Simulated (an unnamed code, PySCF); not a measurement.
Molecule: C2H6S, charge 0, multiplicity 1. SMILES: CSC
Structure (B3LYP-D3(BJ)/def2-TZVP (unnamed code) minimum search):
```xyz
9

C      0.0016     1.3789    -0.5167
S      0.0002     0.0021     0.6601
C     -0.0019    -1.3822    -0.5079
H      0.0029     2.2993     0.0655
H      0.8930     1.3571    -1.1446
H     -0.8903     1.3593    -1.1440
H     -0.0029    -2.2988     0.0802
H     -0.8938    -1.3644    -1.1353
H      0.8895    -1.3666    -1.1359
```

HF/3-21G beside other levels, property by property. Set-up: atomisation electronic, to ground-state atoms; no spin-orbit coupling; dispersion terms only where a functional's name holds one; UHF or UKS for open shells; frozen cores in correlated levels; non-relativistic. Basis-set limits of correlation are two-point, X^-3; Hartree-Fock from the larger set. The bracket is a focal-point correction in the basis named. First-principles rows: single points at B3LYP-D3(BJ) geometries (unnamed code), with unscaled harmonic terms from B3LYP/6-31G* at its own minima, enthalpies of formation by atomisation with measured atoms.

Measured values: Active Thermochemical Tables 1.112 (ions: stationary electron), as tabulated in the package chemicals; G2/97 table in ASE (Curtiss et al.); G2/97 table in ASE (Curtiss et al.); they hold spin-orbit and core effects, anharmonicity. Coupled cluster (unnamed code) is a level with limits of its own, used here on species with T1 under 0.025 (0.045 for open shells) and stable references: (a) RI-MP2/CBS(aug-cc-pV(T+d)Z,aug-cc-pV(Q+d)Z)+[CCSD(T)-MP2]/aug-cc-pV(T+d)Z; (b) RI-MP2/CBS(cc-pV(T+d)Z,cc-pV(Q+d)Z)+[CCSD(T)-MP2]/cc-pV(T+d)Z.

```json
[
 {"property": "atomisation energy (kcal/mol)", "HF/3-21G (unnamed code)": "535.8", "HF/STO-3G (unnamed code)": "725.1", "BP86/def2-SVP (PySCF)": "785.1", "M06-2X/def2-TZVPD (PySCF)": "766.5", "to compare with": "768.7 coupled cluster (a)"},
 {"property": "C-S bond dissociation enthalpy at 298 K, to [CH3] (CH3) + C[S] (CH3S) (kcal/mol)", "HF/3-21G (unnamed code)": "33.1", "HF/STO-3G (unnamed code)": "61.2", "BP86/def2-SVP (PySCF)": "70.9", "M06-2X/def2-TZVPD (PySCF)": "73.2", "to compare with": "73.7 measured"},
 {"property": "C-H bond dissociation enthalpy at 298 K, to [CH2]SC + H atom (kcal/mol)", "HF/3-21G (unnamed code)": "79.3", "HF/STO-3G (unnamed code)": "101.1", "BP86/def2-SVP (PySCF)": "91.8", "M06-2X/def2-TZVPD (PySCF)": "93.4", "to compare with": "94.5 coupled cluster (b)"},
 {"property": "enthalpy of formation at 298 K (kcal/mol)", "HF/3-21G (unnamed code)": "223.6", "HF/STO-3G (unnamed code)": "34.3", "BP86/def2-SVP (PySCF)": "-25.7", "M06-2X/def2-TZVPD (PySCF)": "-7.2", "to compare with": "-8.9 measured"},
 {"property": "proton affinity at S (heteroatom site), enthalpy at 298 K, to C[SH+]C (kcal/mol)", "HF/3-21G (unnamed code)": "181.0", "HF/STO-3G (unnamed code)": "241.1", "BP86/def2-SVP (PySCF)": "198.1", "M06-2X/def2-TZVPD (PySCF)": "196.7", "to compare with": "198.7 coupled cluster (b)"}
]
```

As the rows show:
- atomisation energy: HF/3-21G lies 232.9 kcal/mol below coupled cluster.
- C-S bond dissociation enthalpy at 298 K, to [CH3] (CH3) + C[S] (CH3S): HF/3-21G lies 40.6 kcal/mol below the measured value.
- C-H bond dissociation enthalpy at 298 K, to [CH2]SC + H atom: HF/3-21G lies 15.2 kcal/mol below coupled cluster.
- enthalpy of formation at 298 K: HF/3-21G lies 232.5 kcal/mol above the measured value.
- proton affinity at S (heteroatom site), enthalpy at 298 K, to C[SH+]C: HF/3-21G lies 17.7 kcal/mol below coupled cluster.

The properties are those with a value to compare with, at most eight drawn at random. No case is left out for the size of its miss. Left out are saddle points of the reference geometry, anions that the best level run finds unbound, excited spin states, species near biochemistry, cases with under five habitual levels, runs that failed or whose electronic state is in doubt, and table entries that another table contradicts.
